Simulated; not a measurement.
**The cluster B2P2+ (doublet): a spread of methods and bases**

Aim: run the cluster B2P2+ (doublet) under a spread of inputs, and see what each costs and gives.

The runs use an electronic-structure code, Gaussian basis; the settings change from run to run.

## 1. The relaxed structure

An earlier PBE-D4 in a triple-zeta def2 set relaxation fixed the geometry.

4 atoms, charge 1, spin multiplicity 2.

Atoms are counted from 1 here; the program's logs count them from 0.

Bond lengths: B1–B2 1.720 Å, B1–P3 1.849 Å, B1–P4 1.850 Å, B2–P3 1.849 Å, B2–P4 1.850 Å. Angles: B2–B1–P3 62.3°, B2–B1–P4 62.3°, P3–B1–P4 124.6°, B1–B2–P3 62.3°, B1–B2–P4 62.3°, P3–B2–P4 124.6°, B1–P3–B2 55.4°, B1–P4–B2 55.4°.

## 2. wB97/aug-cc-pVDZ

The input, in.yaml:

```yaml
crystal:
  periodic: [false, false, false]
  atoms:
    - {symbol: B, position_ang: [0.078296, -0.819741, 0.247669]}
    - {symbol: B, position_ang: [-0.077023, 0.820283, -0.246272]}
    - {symbol: P, position_ang: [-1.103125, 0.251929, 1.183347]}
    - {symbol: P, position_ang: [1.101862, -0.252472, -1.184754]}
basis:
  gaussian: {orbitals: aug-cc-pVDZ}
total_charge: 1
magnetization: {spin_polarized: true, initial_magnetization: 1}
hamiltonian: {xc: {name: wB97}}
scf: {omitted_lower_state_checks: [starts]}
output: {forces: true}
```

Started as:

```sh
$ dft run in.yaml --threads 4 --pin off --events-out ev --progress --plain --max-ram 3916MiB
```

Standard output:

```text
Functional definition: wB97
  name "wB97"
  cite "Chai & Head-Gordon, J. Chem. Phys. 128, 084106 (2008) doi:10.1063/1.2834918"
  cite "Becke, J. Chem. Phys. 107, 8554 (1997) doi:10.1063/1.475007"
  parameter omega = 0.4/bohr
  parameter cx1 = 1.13116
  parameter cx2 = -2.74915
  parameter cx3 = 12.0900
  parameter cx4 = -5.71642
  parameter css1 = -2.55352
  parameter css2 = 11.8926
  parameter css3 = -26.9452
  parameter css4 = 17.0927
  parameter cos1 = 3.99051
  parameter cos2 = -17.0066
  parameter cos3 = 1.07292
  parameter cos4 = 8.88211
  # The coefficients of nought are those of the uniform gas.
  exchange = spin_sum(e_x_unif_sr(omega)*poly(b97_u_x, 1, cx1, cx2, cx3, cx4)) + exact_x_lr(omega)
  correlation = spin_sum(e_c_pw_same_spin*poly(b97_u_same, 1, css1, css2, css3, css4))
      + integral(e_c_pw_opposite_spin*poly(b97_u_opposite, 1, cos1, cos2, cos3, cos4))
these checks for a lower state are left out or cut short: starts
1006 factors; their error is unknown
512 factors; integrals over basis functions are off by at most 1.1e-5 eV
mean field evaluation 1: about -19915.5098 eV, gradient 1.7e1 eV
mean field evaluation 2: about -19917.1643 eV, gradient 7.3e0 eV
mean field evaluation 4: about -19917.6050 eV, gradient 7.6e-1 eV
mean field evaluation 8: about -19917.5926 eV, gradient 1.5e-2 eV
mean field evaluation 16: about -19917.5926 eV, gradient 2.9e-4 eV
mean field evaluation 32: about -19917.5926 eV, gradient 2.0e-5 eV
mean field -19917.59264246 eV, -731.9580289814 hartree, gradient 1.4e-6 eV, S^2 0.801264; 0 other end points of the search recorded, 0 dependent functions left out
the calculation of the forces begins
reference -19917.59262697 eV, -731.9580284119 hartree; 20, 19 occupied and 80, 81 virtual orbitals, 1006 factors
Total energy: -19917.59262697 eV, -731.9580284119 hartree
Atom 0 at     0.078296    -0.819741     0.247669 Å, force    -0.081460     0.867512    -0.268053 eV/Å
Atom 1 at    -0.077023     0.820283    -0.246272 Å, force     0.083195    -0.871103     0.255583 eV/Å
Atom 2 at    -1.103125     0.251929     1.183347 Å, force    -0.211935     0.050076     0.232908 eV/Å
Atom 3 at     1.101862    -0.252472    -1.184754 Å, force     0.210200    -0.046484    -0.220438 eV/Å
Dipole moment:     0.000404     0.000200     0.000535 e Å
Checks for a lower state left out: starts
```

It took 16 s on 4 threads of Arm Neoverse V2, shared host.

Largest force 0.912 eV/Å, ⟨S²⟩ 0.801.

## 3. B3LYP5/def2-TZVP

Set apart from the defaults: atoms shaken by 0.15 Å, a point charge of 2.00 e beside it, relativity set to scalar, the search for lower states set to off.

The input, in.yaml:

```yaml
crystal:
  periodic: [false, false, false]
  atoms:
    - {symbol: B, position_ang: [0.141187, -0.793840, 0.169350]}
    - {symbol: B, position_ang: [-0.019609, 0.818753, -0.296578]}
    - {symbol: P, position_ang: [-1.054190, 0.212759, 1.602110]}
    - {symbol: P, position_ang: [1.073511, -0.443115, -0.928456]}
basis:
  gaussian: {orbitals: def2-TZVP, point_charges: [{charge: 2.00, position_ang: [4.093, -0.229, -0.654]}]}
total_charge: 1
magnetization: {spin_polarized: true, initial_magnetization: 1}
hamiltonian: {xc: {name: B3LYP5}, pseudopotentials: {relativity: scalar}}
scf: {lower_state_search: off}
```

Same command.

Standard output:

```text
Functional definition: B3LYP5
  name "B3LYP5"
  cite "Stephens, Devlin, Chabalowski & Frisch, J. Phys. Chem. 98, 11623 (1994) doi:10.1021/j100096a001"
  cite "Becke, Phys. Rev. A 38, 3098 (1988) doi:10.1103/PhysRevA.38.3098"
  cite "Lee, Yang & Parr, Phys. Rev. B 37, 785 (1988) doi:10.1103/PhysRevB.37.785"
  cite "Vosko, Wilk & Nusair, Can. J. Phys. 58, 1200 (1980) doi:10.1139/p80-159"
  parameter a0 = 0.2
  parameter ax = 0.72
  parameter ac = 0.81
  exchange = (1 - a0 - ax)*slater_x + ax*b88_x + a0*exact_x
  correlation = (1 - ac)*vwn5_c + ac*lyp_c
these checks for a lower state are left out or cut short: stability, starts, cluster_reference, orbital_swaps, neighbouring_geometries, increment
902 factors; their error is unknown
mean field evaluation 1: about -19926.4889 eV, gradient 5.7e1 eV
mean field evaluation 2: about -19804.8610 eV, gradient 1.3e2 eV
mean field evaluation 4: about -19941.8986 eV, gradient 3.0e1 eV
mean field evaluation 8: about -19948.6570 eV, gradient 3.5e-1 eV
mean field evaluation 16: about -19948.6817 eV, gradient 2.4e-2 eV
mean field evaluation 32: about -19948.6817 eV, gradient 7.1e-6 eV
mean field -19948.68174230 eV, -733.1005323274 hartree, gradient 3.2e-6 eV, S^2 0.869806; 0 other end points of the search recorded, 0 dependent functions left out
reference -19948.68195826 eV, -733.1005402636 hartree; 20, 19 occupied and 116, 117 virtual orbitals, 902 factors
Total energy: -19948.68195826 eV, -733.1005402636 hartree
Relativity: scalar
Checks for a lower state left out: stability, starts, cluster_reference, orbital_swaps, neighbouring_geometries, increment
```

It took 1.8 s on 4 threads of Arm Neoverse V2, shared host.

⟨S²⟩ 0.870. The spin excess of 0.12 shows a contaminated determinant.

## 4. BHLYP/def2-TZVPP

Set apart from the defaults: charge 0, multiplicity 1, atoms shaken by 0.15 Å, density fitting with cc-pVTZ-jkfit, a point charge of 2.00 e beside it, D4 dispersion.

The input, in.yaml:

```yaml
crystal:
  periodic: [false, false, false]
  atoms:
    - {symbol: B, position_ang: [-0.106675, -0.706119, 0.394875]}
    - {symbol: B, position_ang: [0.089089, 0.772679, -0.444242]}
    - {symbol: P, position_ang: [-1.094800, 0.407823, 1.012362]}
    - {symbol: P, position_ang: [1.054445, -0.087898, -1.350131]}
basis:
  gaussian: {orbitals: def2-TZVPP, fitting: {mean_field: cc-pVTZ-jkfit}, point_charges: [{charge: 2.00, position_ang: [4.546, -0.983, -0.573]}]}
hamiltonian: {xc: {name: BHLYP}, dispersion: d4}
scf: {omitted_lower_state_checks: [starts]}
output: {forces: true}
```

Launched as before.

Standard output:

```text
Functional definition: BHLYP
  name "BHLYP"
  cite "Becke, J. Chem. Phys. 98, 1372 (1993) doi:10.1063/1.464304"
  cite "Becke, Phys. Rev. A 38, 3098 (1988) doi:10.1103/PhysRevA.38.3098"
  cite "Lee, Yang & Parr, Phys. Rev. B 37, 785 (1988) doi:10.1103/PhysRevB.37.785"
  parameter a = 0.5
  exchange = (1 - a)*b88_x + a*exact_x
  correlation = lyp_c
these checks for a lower state are left out or cut short: starts
400 factors; integrals over basis functions are off by at most 1.2e0 eV
mean field evaluation 1: about -19922.9682 eV, gradient 3.3e1 eV
mean field evaluation 2: about -19923.2475 eV, gradient 3.2e1 eV
mean field evaluation 4: about -19926.2631 eV, gradient 2.3e0 eV
mean field evaluation 8: about -19926.2808 eV, gradient 5.2e-2 eV
mean field evaluation 16: about -19926.2809 eV, gradient 1.7e-3 eV
mean field -19926.28090260 eV, -732.2773166524 hartree, gradient 2.8e-5 eV, S^2 0.000000; 0 other end points of the search recorded, 0 dependent functions left out
the calculation of the forces begins
reference -19926.28104287 eV, -732.2773218071 hartree; 20, 20 occupied and 126, 126 virtual orbitals, 400 factors
Total energy: -19926.49081075 eV, -732.2850306346 hartree
Atom 0 at    -0.106675    -0.706119     0.394875 Å, force     2.647654    -0.527075    -3.116273 eV/Å
Atom 1 at     0.089089     0.772679    -0.444242 Å, force    -3.685770     1.895895     4.540500 eV/Å
Atom 2 at    -1.094800     0.407823     1.012362 Å, force    -3.270608     2.644965     2.508515 eV/Å
Atom 3 at     1.054445    -0.087898    -1.350131 Å, force     5.716193    -4.510036    -3.536629 eV/Å
Dipole moment:    -1.246766     0.212606     0.507607 e Å
Checks for a lower state left out: starts
```

It took 1.2 s on 4 threads of Arm Neoverse V2, shared host.

Largest force 8.095 eV/Å, dipole 6.55 D.

## 5. LC-wPBE/pcseg-2

Options: atoms shaken by 0.15 Å, a grid of angular degree 11.

The input, in.yaml:

```yaml
crystal:
  periodic: [false, false, false]
  atoms:
    - {symbol: B, position_ang: [0.133820, -0.605117, 0.142126]}
    - {symbol: B, position_ang: [-0.101827, 0.622793, -0.457283]}
    - {symbol: P, position_ang: [-1.153940, 0.219254, 1.271374]}
    - {symbol: P, position_ang: [1.046251, -0.174012, -1.123314]}
basis:
  gaussian: {orbitals: pcseg-2, final_grid: {core_spheres: 5, valence_spheres: 4, degree: 11}}
total_charge: 1
magnetization: {spin_polarized: true, initial_magnetization: 1}
hamiltonian: {xc: {name: LC-wPBE}}
scf: {omitted_lower_state_checks: [starts]}
```

Launched as before.

Standard output:

```text
Functional definition: LC-wPBE
  name "LC-wPBE"
  cite "Vydrov & Scuseria, J. Chem. Phys. 125, 234109 (2006) doi:10.1063/1.2409292"
  cite "Heyd & Scuseria, J. Chem. Phys. 120, 7274 (2004) doi:10.1063/1.1668634"
  cite "Ernzerhof & Perdew, J. Chem. Phys. 109, 3313 (1998) doi:10.1063/1.476928"
  cite "Perdew, Burke & Ernzerhof, Phys. Rev. Lett. 77, 3865 (1996) doi:10.1103/PhysRevLett.77.3865"
  parent pbe
  parameter omega = 0.4/bohr
  exchange = pbe_x_sr(omega) + exact_x_lr(omega)
  correlation = pbe_c
these checks for a lower state are left out or cut short: starts
884 factors; their error is unknown
196 factors; integrals over basis functions are off by at most 7.3e-5 eV
mean field evaluation 1: about -19899.1990 eV, gradient 4.3e1 eV
mean field evaluation 2: about -19894.3850 eV, gradient 5.0e1 eV
mean field evaluation 4: about -19908.9359 eV, gradient 2.6e0 eV
mean field evaluation 8: about -19909.0347 eV, gradient 2.6e-1 eV
mean field evaluation 16: about -19909.3809 eV, gradient 9.9e-1 eV
mean field -19909.37870085 eV, -731.6561721945 hartree, gradient 1.9e-5 eV, S^2 0.773541; 0 other end points of the search recorded, 0 dependent functions left out
reference -19909.37870085 eV, -731.6561721948 hartree; 20, 19 occupied and 108, 109 virtual orbitals, 884 factors
Total energy: -19909.37870085 eV, -731.6561721948 hartree
Checks for a lower state left out: starts
```

Wall time 2.4 s (4 threads of Arm Neoverse V2, shared host).

⟨S²⟩ 0.774.

## 6. All runs side by side

```
           level  charge  multiplicity              geometry  functions  energy (eV)   time
wB97/aug-cc-pVDZ       1             2               relaxed        100   -19917.593   16 s
B3LYP5/def2-TZVP       1             2  shaken, point charge        136   -19948.682  1.8 s
BHLYP/def2-TZVPP       0             1  shaken, point charge        146   -19926.491  1.2 s
 LC-wPBE/pcseg-2       1             2                shaken        128   -19909.379  2.4 s
```

## 7. Outcome

| quantity | value |
| --- | --- |
| runs | 4 |
| quickest | BHLYP/def2-TZVPP, 1.2 s |
| slowest | wB97/aug-cc-pVDZ, 16 s |

**Reading.** The runs differ in state or geometry as well as level, so their energies can't be set against each other. Run time spans a factor of 12, from BHLYP/def2-TZVPP to wB97/aug-cc-pVDZ. The jobs differ in tasks and options as well as level. At the PBE-D4/def2-TZVP geometry and in the same state, the sound runs without point charges leave forces up to 0.91 eV/Å (wB97/aug-cc-pVDZ).
